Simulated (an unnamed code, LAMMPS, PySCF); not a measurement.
**Rock-salt LiF: properties by level of theory**

Reference values: lattice constant a 3.972 Å (measured, static lattice: zero-point anharmonic expansion removed, our sources range from 3.964 to 3.974; as tabulated in Mejia-Rodriguez and Trickey (2018), arXiv:1807.09216); bulk modulus 76.3 GPa (measured, 0 K value with the zero-point phonon effect removed; as tabulated in Mejia-Rodriguez and Trickey (2018), arXiv:1807.09216).

| level (code) | lattice constant a (Å) | bulk modulus B0 (GPa) |
|---|---|---|
| ionic model catlow1977 (shell model, LAMMPS) | 3.915 | 95.3 |
| ionic model joung2008 (rigid ions, set for SPC/E water, LAMMPS) | 4.286 | 126 |
| LDA (unnamed code) | [?] | [?] |
| PBE (unnamed code) | 4.068 | 67.1 |
| r²SCAN (unnamed code) | 3.990 | 77.4 |
| CCSD (PySCF) | 4.006 | [?] |

**Question.** What belongs in the gaps?

**Answer.** 
- LDA (unnamed code), lattice constant a (Å): 3.909
- LDA (unnamed code), bulk modulus B0 (GPa): 86.8
- CCSD (PySCF), bulk modulus B0 (GPa): 73.0

Differences from the reference values (errors of the level alone only where the reference is corrected to a static lattice):

| level | lattice constant a (%) | bulk modulus (%) |
|---|---|---|
| ionic model catlow1977 | -1.44 | +25 |
| ionic model joung2008 | +7.91 | +65 |
| LDA | -1.59 | +13.8 |
| PBE | +2.42 | -12.1 |
| r²SCAN | +0.45 | +1.4 |
| CCSD | +0.86 | -4.3 |

The CCSD values carry a numerical uncertainty (k-mesh, basis, local threshold) of about 0.02 Å and 3.4 GPa. Nearest: lattice constant a, r²SCAN or CCSD; bulk modulus, r²SCAN or CCSD. Empirical potentials aren't ranked on values they can be fitted to.

Empirical potentials (ionic model catlow1977, ionic model joung2008) are fitted to chosen data: where that held the value shown, agreement is built in, and what lay outside the fit can be far off.

The unnamed code's density-functional and Hartree–Fock values are scalar-relativistic unless marked +SOC, with PAW data made under PBE.

Differences are worked out from the printed values.

The computed numbers hold no vibrational or temperature effects.
